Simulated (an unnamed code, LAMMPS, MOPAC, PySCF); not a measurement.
Ladder of methods for the bulk modulus of cubic BN

Reference value: 410 GPa (measured, 0 K value with the zero-point phonon effect removed, our sources range from 388 to 410; as tabulated in Mejia-Rodriguez and Trickey (2018), arXiv:1807.09216).

| level (code) | value (GPa) | cell (Å³/atom) | error (%) |
|---|---|---|---|
| Tersoff BNC.tersoff (LAMMPS) | 466 | 5.33 | +13.7 |
| PM6 semi-empirical Hartree-Fock (MOPAC) | 549 | 6.02 | +34 |
| LDA (unnamed code) | 403 | 5.74 | -1.7 |
| BLYP (unnamed code) | 355 | 6.06 | -13.4 |
| PBE (unnamed code) | 372 | 5.95 | -9.3 |
| PBE-D3(BJ) (unnamed code) | 381 | 5.86 | -7.1 |
| r²SCAN (unnamed code) | 392 | 5.88 | -4.4 |
| B3LYP (VWN-RPA form) (unnamed code) | 386 | 5.91 | -5.9 |
| HSE06 (unnamed code) | 404 | 5.81 | -1.5 |
| Hartree–Fock (unnamed code) | 431 | 5.83 | +5.1 |
| MP2 (PySCF) | 399 ± 10 | 5.81 | -2.7 |
| CCSD(T) (PySCF) | 392 ± 10 | 5.85 | -4.4 |

Leaving aside Tersoff BNC.tersoff (doubt noted below): Once the reference is moved by up to 5.3 % (a margin picked here for doubts on the reference and the settings) and values within 1.7 % count as equal, the nearest can be HSE06 (-1.5 %), LDA (-1.7 %), MP2 (-2.7 %), r²SCAN (-4.4 %), CCSD(T) (-4.4 %), Hartree–Fock (+5.1 %), B3LYP (VWN-RPA form) (-5.9 %) or PBE-D3(BJ) (-7.1 %). Of all the levels compared here, PM6 semi-empirical Hartree-Fock (MOPAC) (+34 %) misses by most.

A ± on a computed value is a rough bar: the spread of its extrapolation, a floor set from checks against published values, or a statistical error. Tersoff BNC.tersoff: the potential was made for sheets and tubes of BN and carbon with threefold-bonded atoms, so the fourfold-bonded cubic phase lies outside its domain. PM6 semi-empirical Hartree-Fock (MOPAC): the method was fitted mainly to molecules. PM6 semi-empirical Hartree-Fock (MOPAC): the run uses a supercell at the zone centre in place of a k mesh. Each level is taken at its own relaxed cell. Cutoffs and k meshes differ between the levels. The unnamed code's density-functional and Hartree–Fock values are scalar-relativistic unless marked +SOC, with PAW data made under PBE.

Empirical potentials (Tersoff BNC.tersoff) are fitted to chosen data: where that held the value shown, agreement is built in, and what lay outside the fit can be far off.

Differences are worked out from the printed values.

The unnamed code is a program for electronic structure.
